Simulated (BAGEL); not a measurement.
# C3H6O (SMILES CCC=O) at 4 levels

Wanted: a comparison of 4 runs (B3LYP/6-31G*, B3LYP/cc-pVDZ, PBE0/cc-pVDZ, RI-MP2/cc-pVDZ) of C3H6O. 

Program for the calculation: BAGEL 1.2.2.

**Experimental background.**

Propanal, $\mathrm{C_3H_6O}$: measurements on the syn conformer, with gauche for comparison

Millimetre and submillimetre spectroscopy of commercial propanal vapour at about 2 Pa gives the rotational constants of both conformers. For syn, the lower in energy, the vibrational ground state has $A = 16669.62642 \pm 0.00015$, $B = 5893.503711 \pm 0.000049$ and $C = 4598.982111 \pm 0.000048$ MHz, in Watson's A reduction and with one-standard-deviation uncertainties [1]. For gauche, the constants are $A = 26250.664 \pm 0.015$, $B = 4314.9205 \pm 0.0012$ and $C = 4148.0185 \pm 0.0012$ MHz; these are means over the two ground-state substates, fitted in the S reduction [1]. Zero-point motion separates all these constants from those of a static equilibrium geometry by far more than the fit uncertainties, typically by something of the order of 1%.

Stark-effect measurements, quoted from earlier work, give syn dipole components of 1.71 D along the $a$ axis and 1.85 D along $b$; the $c$ component vanishes by the $C_S$ symmetry [1]. The $a$ component of gauche, also an earlier result, is $2.645 \pm 0.005$ D [1]. Each component refers to the principal axes of its own conformer, so the two $a$ values are not rival measurements of one quantity.

Far-infrared spectroscopy, again earlier work, places the first excited aldehyde torsion of syn $135.1\ \mathrm{cm^{-1}}$ above the ground state, and the first excited methyl torsion at $219.9\ \mathrm{cm^{-1}}$ [1]. The methyl-torsion assignments of syn and gauche were interchanged between one earlier study and another [1].

Reflection-absorption infrared spectroscopy of propanal ice exposed to hydrogen atoms at 10 K, followed through an annealing series, shows a band at $860\ \mathrm{cm^{-1}}$ assigned to the $\mathrm{CH_3}$ rocking mode of propanal [2]. This value belongs to the condensed phase, not to the free molecule.

Sources

[1] "Millimeter and Submillimeter Wave Spectroscopy of Propanal" (2017, arXiv:1707.02148)
[2] "Formation of interstellar propanal and 1-propanol ice: a pathway involving solid-state CO hydrogenation" (2019, arXiv:1905.07801)

This is context; the session makes no direct comparison.

## 1. Starting point

C3H6O has 10 atoms, charge 0, and is taken as a singlet. As SMILES, `CCC=O`. The shape is that of a PBE0-D4/def2-TZVP optimisation. This is one conformer, not always the lowest.

Bond lengths: C1–C2 1.524 Å, C2–C3 1.499 Å, C3–O4 1.200 Å, C1–H5 1.091 Å, C1–H6 1.093 Å, C1–H7 1.092 Å, C2–H8 1.091 Å, C2–H9 1.098 Å, C3–H10 1.115 Å. Some angles: C1–C2–C3 111.5°, C2–C3–O4 125.2°, C1–C2–H8 112.1°, C1–C2–H9 109.4°, C3–C2–H8 108.7°, C3–C2–H9 106.9°, C2–C1–H5 110.8°, C2–C1–H6 111.3°, C2–C1–H7 111.1°, C2–C3–H10 114.5°.

## 2. A single-point energy at B3LYP/6-31G(d) (density fitting with cc-pvqz-jkfit, spherical functions) (run 1)

Contents of input.json:

```json
{ "bagel" : [

{
  "title" : "molecule",
  "basis" : "6-31gs.json",
  "df_basis" : "cc-pvqz-jkfit",
  "angstrom" : "true",
  "geometry" : [
    { "atom" : "C", "xyz" : [   -0.707700,    0.551310,    0.734520 ] },
    { "atom" : "C", "xyz" : [    0.009990,   -0.611320,    0.059310 ] },
    { "atom" : "C", "xyz" : [    0.904630,   -0.138160,   -1.046290 ] },
    { "atom" : "O", "xyz" : [    0.876860,   -0.536860,   -2.177460 ] },
    { "atom" : "H", "xyz" : [   -1.291210,    0.203260,    1.587990 ] },
    { "atom" : "H", "xyz" : [    0.002580,    1.297550,    1.100060 ] },
    { "atom" : "H", "xyz" : [   -1.389300,    1.048470,    0.041120 ] },
    { "atom" : "H", "xyz" : [   -0.687970,   -1.346680,   -0.344940 ] },
    { "atom" : "H", "xyz" : [    0.650120,   -1.119310,    0.792320 ] },
    { "atom" : "H", "xyz" : [    1.632020,    0.651720,   -0.746620 ] }
  ]
},
{
  "title" : "ks",
  "xc_func" : "b3lyp"
},
{
  "title" : "print",
  "file" : "orbitals.molden",
  "orbitals" : "true"
}

]}
```

The basis set 6-31G* is read from a file made from the Basis Set Exchange's data (not shown).

Run with:

```sh
BAGEL_NUM_THREADS=1 BAGEL input.json > input.out
```

What it wrote:

```text
* using 1 threads per process

  ===============================================================
  ===============================================================

  *** Geometry ***

  { "atom" : "C", "xyz" : [     -1.337359,      1.041825,      1.388042 ] },
  { "atom" : "C", "xyz" : [      0.018878,     -1.155227,      0.112080 ] },
  { "atom" : "C", "xyz" : [      1.709503,     -0.261085,     -1.977202 ] },
  { "atom" : "O", "xyz" : [      1.657025,     -1.014518,     -4.114803 ] },
  { "atom" : "H", "xyz" : [     -2.440033,      0.384106,      3.000866 ] },
  { "atom" : "H", "xyz" : [      0.004875,      2.452014,      2.078812 ] },
  { "atom" : "H", "xyz" : [     -2.625397,      1.981321,      0.077706 ] },
  { "atom" : "H", "xyz" : [     -1.300075,     -2.544856,     -0.651842 ] },
  { "atom" : "H", "xyz" : [      1.228549,     -2.115189,      1.497268 ] },
  { "atom" : "H", "xyz" : [      3.084071,      1.231572,     -1.410907 ] },

  Number of auxiliary basis functions:      730

  Since a DF basis is specified, we compute 2- and 3-index integrals:
    o Being stored without compression. Storage requirement is 0.027 GB

  Number of basis functions:       68
  Number of electrons      :       32

    * METHOD: MOLECULE                             0.56

  *** Kohn-Sham DFT ***

    * Removing 18763 points whose weight is below 1.00e-10
    * Grid points: 130297

  === Nuclear Repulsion ===
   117.0651892294

       - DIIS with orbital gradients will be used.

  === KS iteration (b3lyp / 6-31gs.json) ===
      0       -156.73231776          0.16570289           0.34
      1       -118.77069272          0.21104611           0.32
      2       -128.48491256          0.25899684           0.32
      3       -174.87235904          0.12869874           0.33
      4       -189.01661780          0.09421274           0.33
      5       -180.60814287          0.13598345           0.33
      6       -192.94445004          0.02557581           0.33
      7       -192.73256647          0.03723685           0.33
      8       -193.12555514          0.00607411           0.33
      9       -193.13834071          0.00174172           0.32
     10       -193.13906598          0.00097185           0.32
     11       -193.13938532          0.00008036           0.33
     12       -193.13938763          0.00001189           0.33
     13       -193.13938766          0.00000631           0.33
     14       -193.13938766          0.00000565           0.33
     15       -193.13938767          0.00000082           0.33
     16       -193.13938767          0.00000024           0.33
     17       -193.13938767          0.00000006           0.33
     18       -193.13938767          0.00000003           0.33
     19       -193.13938767          0.00000001           0.33
    * SCF iteration converged.

    * Permanent dipole moment:
           (    0.165978,    -0.226175,    -1.023324) a.u.

    * METHOD: KS                                   7.26

    * METHOD: PRINT                                0.01

  ===============================================================
```

Run time: 8.1 s. Hardware: 1 thread of Arm Neoverse V1, shared host; peak memory 0.42 GiB.

## 3. The energy at B3LYP/cc-pVDZ (density fitting with cc-pvqz-jkfit) (run 2)

Edit input.json of step 2 so:

```diff
@@ -4,5 +4,5 @@
   "title" : "molecule",
-  "basis" : "6-31gs.json",
+  "basis" : "cc-pvdz.json",
   "df_basis" : "cc-pvqz-jkfit",
-  "angstrom" : "true",
+  "angstrom" : true,
   "geometry" : [
@@ -20,11 +20,4 @@
 },
-{
-  "title" : "ks",
-  "xc_func" : "b3lyp"
-},
-{
-  "title" : "print",
-  "file" : "orbitals.molden",
-  "orbitals" : "true"
-}
+{ "title" : "ks", "xc_func" : "b3lyp" },
+{ "title" : "print", "file" : "orbitals.molden", "orbitals" : true }
```

The basis set cc-pVDZ is read from a file made from the Basis Set Exchange's data (not shown).

Run with:

```sh
BAGEL_NUM_THREADS=1 BAGEL input.json > input.out
```

What it wrote:

```text
* using 1 threads per process

  ===============================================================
  ===============================================================

  *** Geometry ***

  { "atom" : "C", "xyz" : [     -1.337359,      1.041825,      1.388042 ] },
  { "atom" : "C", "xyz" : [      0.018878,     -1.155227,      0.112080 ] },
  { "atom" : "C", "xyz" : [      1.709503,     -0.261085,     -1.977202 ] },
  { "atom" : "O", "xyz" : [      1.657025,     -1.014518,     -4.114803 ] },
  { "atom" : "H", "xyz" : [     -2.440033,      0.384106,      3.000866 ] },
  { "atom" : "H", "xyz" : [      0.004875,      2.452014,      2.078812 ] },
  { "atom" : "H", "xyz" : [     -2.625397,      1.981321,      0.077706 ] },
  { "atom" : "H", "xyz" : [     -1.300075,     -2.544856,     -0.651842 ] },
  { "atom" : "H", "xyz" : [      1.228549,     -2.115189,      1.497268 ] },
  { "atom" : "H", "xyz" : [      3.084071,      1.231572,     -1.410907 ] },

  Number of auxiliary basis functions:      730

  Since a DF basis is specified, we compute 2- and 3-index integrals:
    o Being stored without compression. Storage requirement is 0.043 GB

  Number of basis functions:       86
  Number of electrons      :       32

    * METHOD: MOLECULE                             0.60

  *** Kohn-Sham DFT ***

    * Removing 18763 points whose weight is below 1.00e-10
    * Grid points: 130297

  === Nuclear Repulsion ===
   117.0651892294

       - DIIS with orbital gradients will be used.

  === KS iteration (b3lyp / cc-pvdz.json) ===
      0       -155.79135902          0.11622454           0.43
      1       -114.51976448          0.19765690           0.44
      2       -129.66779096          0.19897373           0.43
      3       -165.45767780          0.17674421           0.43
      4       -188.98293981          0.07897823           0.43
      5       -189.95791578          0.06730157           0.42
      6       -192.95520111          0.01963063           0.43
      7       -192.92600277          0.01990368           0.43
      8       -193.14857534          0.00245927           0.43
      9       -193.15075105          0.00110056           0.43
     10       -193.15129992          0.00024154           0.43
     11       -193.15132408          0.00006806           0.43
     12       -193.15132661          0.00001415           0.43
     13       -193.15132669          0.00000393           0.43
     14       -193.15132670          0.00000148           0.43
     15       -193.15132670          0.00000069           0.43
     16       -193.15132670          0.00000014           0.43
     17       -193.15132670          0.00000003           0.43
     18       -193.15132670          0.00000002           0.43
     19       -193.15132670          0.00000001           0.43
    * SCF iteration converged.

    * Permanent dipole moment:
           (    0.162394,    -0.217785,    -0.983764) a.u.

    * METHOD: KS                                   9.49

    * METHOD: PRINT                                0.02

  ===============================================================
```

It took 11 s on 1 thread of Arm Neoverse V1, shared host; peak memory 0.51 GiB.

Run 3 isn't shown in full; the table further down has it.

## 4. The energy at RI-MP2/cc-pVDZ (density fitting with cc-pvqz-jkfit) (run 4)

Contents of input.json:

```json
{ "bagel": [

{
  "title": "molecule",
  "basis": "cc-pvdz.json",
  "df_basis": "cc-pvqz-jkfit",
  "angstrom": "true",
  "geometry": [
    { "atom": "C", "xyz": [   -0.707700,    0.551310,    0.734520 ] },
    { "atom": "C", "xyz": [    0.009990,   -0.611320,    0.059310 ] },
    { "atom": "C", "xyz": [    0.904630,   -0.138160,   -1.046290 ] },
    { "atom": "O", "xyz": [    0.876860,   -0.536860,   -2.177460 ] },
    { "atom": "H", "xyz": [   -1.291210,    0.203260,    1.587990 ] },
    { "atom": "H", "xyz": [    0.002580,    1.297550,    1.100060 ] },
    { "atom": "H", "xyz": [   -1.389300,    1.048470,    0.041120 ] },
    { "atom": "H", "xyz": [   -0.687970,   -1.346680,   -0.344940 ] },
    { "atom": "H", "xyz": [    0.650120,   -1.119310,    0.792320 ] },
    { "atom": "H", "xyz": [    1.632020,    0.651720,   -0.746620 ] }
  ]
},
{ "title": "hf" },
{ "title": "mp2", "ncore": 4 }

]}
```

The basis set cc-pVDZ is read from a file made from the Basis Set Exchange's data (not shown).

Run with:

```sh
BAGEL_NUM_THREADS=1 BAGEL input.json > input.out
```

What it wrote:

```text
* using 1 threads per process

  ===============================================================
  ===============================================================

  *** Geometry ***

  { "atom" : "C", "xyz" : [     -1.337359,      1.041825,      1.388042 ] },
  { "atom" : "C", "xyz" : [      0.018878,     -1.155227,      0.112080 ] },
  { "atom" : "C", "xyz" : [      1.709503,     -0.261085,     -1.977202 ] },
[... 6 lines of this table left out ...]
  { "atom" : "H", "xyz" : [      3.084071,      1.231572,     -1.410907 ] },

  Number of auxiliary basis functions:      730

  Since a DF basis is specified, we compute 2- and 3-index integrals:
    o Being stored without compression. Storage requirement is 0.043 GB

  Number of basis functions:       86
  Number of electrons      :       32

    * METHOD: MOLECULE                             0.60

  *** RHF ***

  === Nuclear Repulsion ===
   117.0651892294

      * DIIS with orbital gradients will be used.

  === RHF iteration (cc-pvdz.json) ===
      0       -191.74901879          0.01621600           0.10
      1       -191.88743512          0.01112556           0.09
      2       -191.96136425          0.00226661           0.10
[... 11 lines of this table left out ...]
     14       -191.96568131          0.00000001           0.10
    * SCF iteration converged.

    * Permanent dipole moment:
           (    0.149982,    -0.296087,    -1.167778) a.u.

    * METHOD: HF                                   1.69

  *** RHF ***

  === Nuclear Repulsion ===
   117.0651892294

      * DIIS with orbital gradients will be used.

  === RHF iteration (cc-pvdz.json) ===
      0       -191.96568131          0.00000000           0.10
    * SCF iteration converged.

    * Permanent dipole moment:
           (    0.149982,    -0.296087,    -1.167778) a.u.

  === DF-MP2 calculation ===

    * freezing 4 orbitals
    * 3-index integral transformation done
    * assembly done

      MP2 correlation energy:   -0.5990892859      0.09

      MP2 total energy:       -192.5647705962

    * METHOD: MP2                                  0.30

  ===============================================================
```

It took 2.7 s on 1 thread of Arm Neoverse V1, shared host.

## 5. All runs side by side

```tsv
run	level	frozen core orbitals	energy (Eh)	dipole moment (D)	HOMO energy (eV)	LUMO energy (eV)	wall time
1	B3LYP/6-31G* (density fitting with cc-pvqz-jkfit, spherical functions)	–	-193.139388	2.70	-6.80	-0.50	8.1 s
2	B3LYP/cc-pVDZ (density fitting with cc-pvqz-jkfit)	–	-193.151327	2.59	-6.84	-0.61	11 s
3	PBE0/cc-pVDZ (density fitting with cc-pvqz-jkfit)	–	-192.925663	2.65	-7.11	-0.36	11 s
4	RI-MP2/cc-pVDZ (density fitting with cc-pvqz-jkfit)	4	-192.564771	–	–	–	2.7 s
```

## 6. Summary of results

```
                                          quantity          value
                               run 4: total energy  -192.56477 Eh
run 4: correlation energy (4 core orbitals frozen)     -599.1 mEh
```

In words: Over runs 1, 2, 3 the dipole moment (its size) runs from 2.59 D (B3LYP/cc-pVDZ) to 2.70 D (B3LYP/6-31G*). Over runs 1, 2, 3 the HOMO–LUMO gap runs from 6.23 eV (B3LYP/cc-pVDZ) to 6.75 eV (PBE0/cc-pVDZ). Totals of different functionals can't be ranked against each other. All runs together took 32 s, the longest 11 s.
